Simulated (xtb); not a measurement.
xtb input (GFN1-xTB):

```bash
xtb mol.xyz --gfn 1 --sp --chrg 0 --uhf 1
```
mol.xyz:
```
2

Cl    -0.00000000    -0.00000000    -0.50551697
O      0.00000000     0.00000000     1.07422357
```

Output:

```
-----------------------------------------------------------
     |                   =====================                   |
     |                           x T B                           |
     |                   =====================                   |
     |                         S. Grimme                         |
     |          Mulliken Center for Theoretical Chemistry        |
     |                    University of Bonn                     |
      -----------------------------------------------------------

   xtb is free software: you can redistribute it and/or modify it under
   the terms of the GNU Lesser General Public License as published by
   the Free Software Foundation, either version 3 of the License, or
   (at your option) any later version.

   xtb is distributed in the hope that it will be useful,
   but WITHOUT ANY WARRANTY; without even the implied warranty of
   MERCHANTABILITY or FITNESS FOR A PARTICULAR PURPOSE.  See the
   GNU Lesser General Public License for more details.

   Cite this work as:
   * C. Bannwarth, E. Caldeweyher, S. Ehlert, A. Hansen, P. Pracht,
     J. Seibert, S. Spicher, S. Grimme, WIREs Comput. Mol. Sci., 2020, 11,
     e01493. DOI: 10.1002/wcms.1493

   for GFN2-xTB:
   * C. Bannwarth, S. Ehlert and S. Grimme., J. Chem. Theory Comput., 2019,
     15, 1652-1671. DOI: 10.1021/acs.jctc.8b01176
   for GFN1-xTB:
   * S. Grimme, C. Bannwarth, P. Shushkov, J. Chem. Theory Comput., 2017,
     13, 1989-2009. DOI: 10.1021/acs.jctc.7b00118
   for GFN0-xTB:
   * P. Pracht, E. Caldeweyher, S. Ehlert, S. Grimme, ChemRxiv, 2019, preprint.
     DOI: 10.26434/chemrxiv.8326202.v1
   for GFN-FF:
   * S. Spicher and S. Grimme, Angew. Chem. Int. Ed., 2020, 59, 15665-15673.
     DOI: 10.1002/anie.202004239

   for ALPB and GBSA implicit solvation:
   * S. Ehlert, M. Stahn, S. Spicher, S. Grimme, J. Chem. Theory Comput.,
     2021, 17, 4250-4261. DOI: 10.1021/acs.jctc.1c00471

   for ddCOSMO and CPCM-X implicit solvation:
   * M. Stahn, S. Ehlert, S. Grimme, J. Phys. Chem. A,
     2023, XX, XXXX-XXXX. DOI: 10.1021/acs.jpca.3c04382

   for DFT-D4:
   * E. Caldeweyher, C. Bannwarth and S. Grimme, J. Chem. Phys., 2017,
     147, 034112. DOI: 10.1063/1.4993215
   * E. Caldeweyher, S. Ehlert, A. Hansen, H. Neugebauer, S. Spicher,
     C. Bannwarth and S. Grimme, J. Chem. Phys., 2019, 150, 154122.
     DOI: 10.1063/1.5090222
   * E. Caldeweyher, J.-M. Mewes, S. Ehlert and S. Grimme, Phys. Chem. Chem. Phys.
     2020, 22, 8499-8512. DOI: 10.1039/D0CP00502A

   for sTDA-xTB:
   * S. Grimme and C. Bannwarth, J. Chem. Phys., 2016, 145, 054103.
     DOI: 10.1063/1.4959605

   in the mass-spec context:
   * V. Asgeirsson, C. Bauer and S. Grimme, Chem. Sci., 2017, 8, 4879.
     DOI: 10.1039/c7sc00601b
   * J. Koopman and S. Grimme, ACS Omega 2019, 4, 12, 15120-15133.
     DOI: 10.1021/acsomega.9b02011

   for metadynamics refer to:
   * S. Grimme, J. Chem. Theory Comput., 2019, 155, 2847-2862
     DOI: 10.1021/acs.jctc.9b00143

   for SPH calculations refer to:
   * S. Spicher and S. Grimme, J. Chem. Theory Comput., 2021, 17, 1701-1714
     DOI: 10.1021/acs.jctc.0c01306

   for ONIOM refer to:
   * C. Plett, A. Katbashev, S. Ehlert, S. Grimme, M. Bursch,
     Phys. Chem. Chem. Phys., 2023, 25, 17860-17868. DOI: 10.1039/D3CP02178E

   for DIPRO refer to:
   * J. Kohn, N. Gildemeister, S. Grimme, D. Fazzi, A. Hansen,
     J. Chem. Phys., 2023, just accepted.

   for PTB refer to:
   * S. Grimme, M. Mueller, A. Hansen, J. Chem. Phys., 2023, 158, 124111.
     DOI: 10.1063/5.0137838

   with help from (in alphabetical order)
   P. Atkinson, C. Bannwarth, F. Bohle, G. Brandenburg, E. Caldeweyher
   M. Checinski, S. Dohm, S. Ehlert, S. Ehrlich, I. Gerasimov, C. Hölzer
   A. Katbashev, J. Kohn, J. Koopman, C. Lavigne, S. Lehtola, F. März, M. Müller,
   F. Musil, H. Neugebauer, J. Pisarek, C. Plett, P. Pracht, F. Pultar,
   J. Seibert, P. Shushkov, S. Spicher, M. Stahn, M. Steiner, T. Strunk,
   J. Stückrath, T. Rose, and J. Unsleber

   ID    Z sym.   atoms
    1   17 Cl     1
    2    8 O      2

           -------------------------------------------------
          |                Calculation Setup                |
           -------------------------------------------------

           -------------------------------------------------
          |                 G F N 1 - x T B                 |
           -------------------------------------------------

        Reference                      10.1021/acs.jctc.7b00118
      * Hamiltonian:
        H0-scaling (s, p, d)           1.850000    2.250000    2.000000
        zeta-weighting                 0.000000
      * Dispersion:
        s8                             2.400000
        a1                             0.630000
        a2                             5.000000
        s9                             0.000000
      * Repulsion:
        kExp                           1.500000
        rExp                           1.000000
      * Coulomb:
        alpha                          2.000000
        third order                    atomic
        anisotropic                    false
      * Halogen bond correction:
        rad-scale                      1.300000
        damping                        0.440000

          ...................................................
          :                      SETUP                      :
          :.................................................:
          :  # basis functions                  14          :
          :  # atomic orbitals                  13          :
          :  # shells                            5          :
          :  # electrons                        13          :
          :  # halogen bonds                     1          :
          :  max. iterations                   250          :
          :  Hamiltonian                  GFN1-xTB          :
          :  restarted?                      false          :
          :  GBSA solvation                  false          :
          :  PC potential                    false          :
          :  electronic temp.          300.0000000     K    :
          :  accuracy                    1.0000000          :
          :  -> integral cutoff          0.2500000E+02      :
          :  -> integral neglect         0.1000000E-07      :
          :  -> SCF convergence          0.1000000E-05 Eh   :
          :  -> wf. convergence          0.2000000E-04 e    :
          :  Broyden damping             0.4000000          :
          :  net charge                          0          :
          :  unpaired electrons                  1          :
          ...................................................

 iter      E             dE          RMSdq      gap      omega  full diag
   1     -8.6642288 -0.866423E+01  0.107E+01    5.24       0.0  T
   2     -8.7776394 -0.113411E+00  0.300E+00    4.63       1.0  T
   3     -8.8054101 -0.277708E-01  0.263E+00    5.14       1.0  T
   4     -8.8082077 -0.279758E-02  0.116E+00    4.99       1.0  T
   5     -8.8106411 -0.243336E-02  0.456E-01    5.11       1.0  T
   6     -8.8110797 -0.438637E-03  0.101E-02    5.08       7.0  T
   7     -8.8110796  0.973521E-07  0.102E-02    5.08       7.0  T
   8     -8.8110798 -0.184776E-06  0.342E-04    5.07     206.9  T
   9     -8.8110798 -0.161224E-09  0.110E-04    5.07     642.3  T
  10     -8.8110798 -0.265157E-10  0.681E-08    5.07  100000.0  T

   *** convergence criteria satisfied after 10 iterations ***

         #    Occupation            Energy/Eh            Energy/eV
      -------------------------------------------------------------
         1        2.0000           -0.9581490             -26.0726
         2        2.0000           -0.7321789             -19.9236
         3        2.0000           -0.5685192             -15.4702
         4        2.0000           -0.5579232             -15.1819
         5        2.0000           -0.5579232             -15.1819
         6        1.5000           -0.4297199             -11.6933
         7        1.5000           -0.4297199             -11.6933 (HOMO)
         8                         -0.2432243              -6.6185 (LUMO)
         9                         -0.0803823              -2.1873
        10                         -0.0803823              -2.1873
        11                         -0.0278050              -0.7566
        12                         -0.0278050              -0.7566
        13                          0.3358886               9.1400
      -------------------------------------------------------------
                  HL-Gap            0.1864956 Eh            5.0748 eV
             Fermi-level           -0.3830960 Eh          -10.4246 eV

 SCC (total)                   0 d,  0 h,  0 min,  0.002 sec
 SCC setup                      ...        0 min,  0.000 sec (  3.145%)
 Dispersion                     ...        0 min,  0.000 sec (  1.003%)
 classical contributions        ...        0 min,  0.000 sec (  0.653%)
 integral evaluation            ...        0 min,  0.001 sec ( 32.437%)
 iterations                     ...        0 min,  0.001 sec ( 38.230%)
 molecular gradient             ...        0 min,  0.000 sec ( 18.108%)
 printout                       ...        0 min,  0.000 sec (  6.008%)

         :::::::::::::::::::::::::::::::::::::::::::::::::::::
         ::                     SUMMARY                     ::
         :::::::::::::::::::::::::::::::::::::::::::::::::::::
         :: total energy              -8.806126503471 Eh    ::
         :: gradient norm              0.046378180819 Eh/a0 ::
         :: HOMO-LUMO gap              5.074803181725 eV    ::
         ::.................................................::
         :: SCC energy                -8.811079789676 Eh    ::
         :: -> electrostatic           0.036192871368 Eh    ::
         :: repulsion energy           0.005142878574 Eh    ::
         :: dispersion energy         -0.000189592369 Eh    ::
         :: halogen bond corr.         0.000000000000 Eh    ::
         :: add. restraining           0.000000000000 Eh    ::
         :: total charge               0.000000000000 e     ::
         :::::::::::::::::::::::::::::::::::::::::::::::::::::

           -------------------------------------------------
          |                Property Printout                |
           -------------------------------------------------

    * Orbital Energies and Occupations

         #    Occupation            Energy/Eh            Energy/eV
      -------------------------------------------------------------
         1        2.0000           -0.9581490             -26.0726
         2        2.0000           -0.7321789             -19.9236
         3        2.0000           -0.5685192             -15.4702
         4        2.0000           -0.5579232             -15.1819
         5        2.0000           -0.5579232             -15.1819
         6        1.5000           -0.4297199             -11.6933
         7        1.5000           -0.4297199             -11.6933 (HOMO)
         8                         -0.2432243              -6.6185 (LUMO)
         9                         -0.0803823              -2.1873
        10                         -0.0803823              -2.1873
        11                         -0.0278050              -0.7566
        12                         -0.0278050              -0.7566
        13                          0.3358886               9.1400
      -------------------------------------------------------------
                  HL-Gap            0.1864956 Eh            5.0748 eV
             Fermi-level           -0.3830960 Eh          -10.4246 eV

  Mulliken/CM5 charges         n(s)   n(p)   n(d)
     1Cl    0.42504  0.46660   1.939  4.469  0.167
     2O    -0.42504 -0.46660   1.820  4.605  0.000

Wiberg/Mayer (AO) data.
Note: The following floating-point exceptions are signalling: IEEE_DENORMAL
normal termination of xtb
largest (>0.10) Wiberg bond orders for each atom

 ---------------------------------------------------------------------------
     #   Z sym  total        # sym  WBO       # sym  WBO       # sym  WBO
 ---------------------------------------------------------------------------
     1  17 Cl   1.517 --     2 O    1.517
     2   8 O    1.517 --     1 Cl   1.517
 ---------------------------------------------------------------------------

Topologies differ in total number of bonds
Writing topology from bond orders to xtbtopo.mol

 dipole moment from electron density (au)
     X       Y       Z
  -0.0000  -0.0000  -1.4246  total (Debye):    3.621

           -------------------------------------------------
          | TOTAL ENERGY               -8.806126503471 Eh   |
          | GRADIENT NORM               0.046378180819 Eh/α |
          | HOMO-LUMO GAP               5.074803181725 eV   |
           -------------------------------------------------

------------------------------------------------------------------------
------------------------------------------------------------------------
 total:
 SCF:
```
